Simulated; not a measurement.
# Mg²⁺ in [Ne]: an all-electron calculation

What are the levels of the magnesium ion Mg2+, how large are its shells, and how does its energy divide?

The numbers are computed with a radial shooting solver on a logarithmic mesh, Libxc functionals (scalar-relativistic Kohn-Sham, BP86, spin-unpolarised, spherical densities, point nucleus), except any that are marked as measured or tabulated.

**The experiment to reproduce.**

NIST reports: ionisation energy of Mg²⁺ 80.1436 eV.

The runs below are set against these values where they give the same quantity.

## 1. The system

```
element       : magnesium (Z = 12)
charge        : +2
electrons     : 10
configuration : [Ne]
```

The outer shells:

Mg²⁺
```
[He] core
2s [↑↓]
2p [↑↓][↑↓][↑↓]
```

In the logs a row gives level, spin channel, occupation and eigenvalue; Etot, Ekin, Encl (electron-nucleus), Eh (Hartree) and Exc are energies, all in hartree; err is the last residual, it the number of iterations.

## 2. Self-consistent calculation

Settings of this run:

```text
Z 12
configuration [Ne]
relativity scalar-relativistic
functional b88,p86
spin unpolarised
nucleus point
c 137.035999084
```

Output:

```text
1s      1   2.0000         -47.07836069
2s      1   2.0000          -3.67759756
2p      1   6.0000          -2.45473636
Etot -199.57483700231563
Ekin 199.84475478456469
Encl -471.2793204115785
Eh 87.96061666018323
Exc -16.100888035485028
err 5.295512797514099e-10
it 13
```

## 3. Shells

Sizes of the orbitals, from the radial functions (bohr):

```
level  occupation  energy (eV)     <r>  outermost maximum (interpolated)  90 % within  nodes
   1s           2      -1281.1  0.1306                            0.0850        0.233      0
   2s           2      -100.07  0.6947                             0.546         1.10      1
   2p           6      -66.797  0.6828                             0.478         1.16      0
```

The radial density on a logarithmic grid:

```
r (bohr)  4πr²ρ (e/bohr)
 0.00463          0.2703
 0.00628          0.4762
 0.00850          0.8270
  0.0115           1.409
  0.0157           2.371
  0.0213           3.800
  0.0289           5.808
  0.0392           8.332
  0.0536           11.04
  0.0726           12.96
  0.0984           13.15
   0.133           11.29
   0.182           8.542
   0.247           7.453
   0.334           8.937
   0.453           10.88
   0.619           10.17
   0.839           6.626
    1.14           2.827
    1.54          0.7196
    2.11         0.08893
```

Slater integrals of the outer shells (eV):

```
integral  shells   value
      F0  2p, 2p  36.845
      F2  2p, 2p  16.663
      F0  2p, 2s  36.027
      G1  2p, 2s  21.653
      F0  2p, 1s  52.672
      G1  2p, 1s   6.506
      F0  2s, 2s  35.599
      F0  2s, 1s  50.556
      G0  2s, 1s   3.871
      F0  1s, 1s  196.26
```

X-ray form factor f at sin θ/λ (1/Å): 0.05: 9.91, 0.15: 9.26, 0.25: 8.14, 0.4: 6.19, 0.6: 4.05, 1: 2.04, 1.5: 1.39.

## 4. Summary of results

| quantity | value |
| --- | --- |
| total energy | -199.57484 hartree |
| exchange-correlation share of it | 8.07 % |
| −T/E | 1.0014 |
| highest occupied level | 2p, -66.797 eV |
| most extended occupied level | 2s, <r> = 0.695 bohr |
| radius at density 0.001 e/bohr³ | 2.20 bohr |
| maxima of the radial density | 2 |
| ionisation energy, NIST | 80.144 (exp.) eV |

**Reading.** 2 principal shells are occupied and 2 maxima appear in the radial density. Minus the highest eigenvalue, 66.797 eV, is 83 % of the tabulated ionisation energy (80.144 eV); the potential of a semilocal functional falls off too fast, so its top eigenvalue is too shallow. 

Run time: the run behind this took 0.04 s of wall time on one thread (processor not recorded).
